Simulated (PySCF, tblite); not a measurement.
# Nitroaniline (C6H6N2O2): geometry, infrared bands, NMR shifts, spin-spin couplings and electronic excitations

What infrared bands, NMR shifts, spin-spin couplings and electronic excitations should Nitroaniline (C6H6N2O2) (`Nc1ccc([N+](=O)[O-])cc1`) show?

Computed with tblite 0.8.0 and PySCF 2.14.0, with density-fitted response routines of our own, on a single molecule in the gas phase. Atoms count from 0, in the outputs and in this text.

## Step 1: The starting structure

16 atoms, charge 0, multiplicity 1; geometry from: force field or distance geometry start.

Bonds of the start (Å): N0–C1 1.43, C1–C2 1.41, C2–C3 1.38, C3–C4 1.38, C4–N5 1.44, N5–O6 1.27, N5–O7 1.39, C4–C8 1.38, C8–C9 1.39, C9–C1 1.38, N0–H10 1.05, N0–H11 1.07, C2–H12 1.10, C3–H13 1.10, C8–H14 1.09, C9–H15 1.08.

## Step 2: Geometry optimisation with GFN2-xTB

What the job is given:

```
{"job": {"kind": "relax", "xc": "GFN2-xTB", "basis": "xTB"}, "charge": 0, "multiplicity": 1}
N     -2.835100     0.011600    -0.048600
C     -1.406800     0.056100    -0.025200
C     -0.713800    -1.143400    -0.297000
C      0.667000    -1.150400    -0.291100
C      1.373100    -0.008100     0.022100
N      2.813800     0.004500     0.038100
O      3.433800     1.075600     0.311800
O      3.540200    -1.155100    -0.232800
C      0.672400     1.145600     0.291300
C     -0.716200     1.209500     0.287800
H     -3.395800     0.556900    -0.748400
H     -3.315300    -0.603000     0.684200
H     -1.298900    -2.050300    -0.525800
H      1.197000    -2.091000    -0.508300
H      1.248300     2.037200     0.520000
H     -1.271300     2.113400     0.510500
```

Command:

```
$ OMP_NUM_THREADS=1 python probes_run.py task.json out
```

One launch serves the whole session: the jobs run in the order shown.

**Question.** This job is followed by: GFN2-xTB harmonic vibrations, gas phase; PBE0-D3(BJ)/def2-SVP geometry optimisation, gas phase; GIAO PBE0/pcSseg-1 NMR shielding, non-relativistic, gas phase; B3LYP/pcJ-1 indirect spin-spin coupling, non-relativistic, gas phase; TDDFT wB97X-D/def2-SVPD, vertical, gas phase, core orbitals frozen in the response; GIAO B97-2/pcSseg-1 NMR shielding, non-relativistic, gas phase. What will the session give for the following? strongest single infrared mode (GFN2-xTB); zero-point energy (GFN2-xTB); point group; rotational constants (main isotopes); 13C shifts against TMS (PBE0/pcSseg-1, means over atoms taken as alike); 1H shifts against TMS (PBE0/pcSseg-1, means over atoms taken as alike); 15N shifts against NH3 (PBE0/pcSseg-1); 17O shifts against H2O (PBE0/pcSseg-1, means over atoms taken as alike); largest coupling of the table (B3LYP/pcJ-1); lowest singlet (wB97X-D/def2-SVPD); brightest single state of those computed; lowest triplet; vertical ionisation energy (ΔSCF); vertical electron affinity (ΔSCF); range of the shift of O6.

**Answer**, as computed:

| quantity | value |
| --- | --- |
| strongest single infrared mode (GFN2-xTB) | 1324 cm⁻¹, 807 km/mol |
| zero-point energy (GFN2-xTB) | 72.4 kcal/mol |
| point group | Cs |
| rotational constants (main isotopes) | 3.96, 0.83, 0.68 GHz |
| 13C shifts against TMS (PBE0/pcSseg-1, means over atoms taken as alike) | 154.7, 142.7, 133.2, 114.0 ppm |
| 1H shifts against TMS (PBE0/pcSseg-1, means over atoms taken as alike) | 8.33, 6.42, 3.73 ppm |
| 15N shifts against NH3 (PBE0/pcSseg-1) | 392.3, 83.3 ppm |
| 17O shifts against H2O (PBE0/pcSseg-1, means over atoms taken as alike) | 600.4 ppm |
| largest coupling of the table (B3LYP/pcJ-1) | 1J(C,H) C3–H13, 175.4 Hz |
| lowest singlet (wB97X-D/def2-SVPD) | 4.12 eV (301 nm), f = 0.000 |
| brightest single state of those computed | state 9, 7.00 eV, f = 0.562 |
| lowest triplet | 3.25 eV |
| vertical ionisation energy (ΔSCF) | 8.51 eV |
| vertical electron affinity (ΔSCF) | 0.33 eV |
| range of the shift of O6 | 588.9 to 600.4 ppm |

**Reading.** The optimisation took 49 steps and gained 1.686 eV; among the close pairs (by a distance rule), N5–O7 changed most, from 1.395 to 1.218 Å (GFN2-xTB). No mode is imaginary among the 42: a minimum at this level. The strongest single mode, at 1324 cm⁻¹, is spread over many atoms; the largest shares are those of N5, C1. GFN2-xTB is a fitted tight-binding method: band positions and strengths are rough. Its intensities can rank the bands wrongly. The optimisation took 17 steps and gained 0.206 eV; among the close pairs (by a distance rule), C2–C3 changed most, from 1.426 to 1.383 Å (PBE0/def2-SVP). No frequency check was run at this level, so the end point may be a saddle. At PBE0/pcSseg-1: The widest tensor belongs to O6, O7: span 802 ppm, with a paramagnetic part of -663 ppm. NICS(1)zz of -22 ppm above the planar ring from C1 marks a diatropic (aromatic) ring current. Couplings across rotatable bonds belong to this one conformer; where others are populated, the observed values are averages. The lowest computed singlet (4.12 eV, vertical) stands against 3.59 eV for the lowest singlet in the measured list; the two are paired by order alone, not by symmetry. The lowest singlet, at 4.12 eV, is HOMO−2→LUMO 0.92 and is dark; of the 10 states computed, the strongest absorption comes from state 9 at 7.00 eV. The lowest triplet lies 0.87 eV below the lowest singlet (triplets in Tamm-Dancoff, singlets in full TDDFT). The orbital energy would give 8.43 eV for ionisation, ΔSCF gives 8.51 eV.

**Sources of the measured values.**

From Loos, Jacquemin, substituted benzenes, arXiv:2401.13809 (2024), for a solution: excitation to 1A 1(sCT, pi->pi*) in benzene 3.59 eV.

Wall time of the runs with 16 atoms in the input: PBE0/pcSseg-1 NMR shielding in PySCF, 37 s; B97-2/pcSseg-1 NMR shielding in PySCF, 43 s; B3LYP/pcJ-1 indirect spin-spin coupling in PySCF, 78 s; TDDFT wB97X-D/def2-SVPD in PySCF, 3.4 min; PBE0-D3(BJ)/def2-SVP geometry optimisation in PySCF, 4.4 min. They ran on one thread of Arm Neoverse V1. The hosts were shared, so the times are rough.
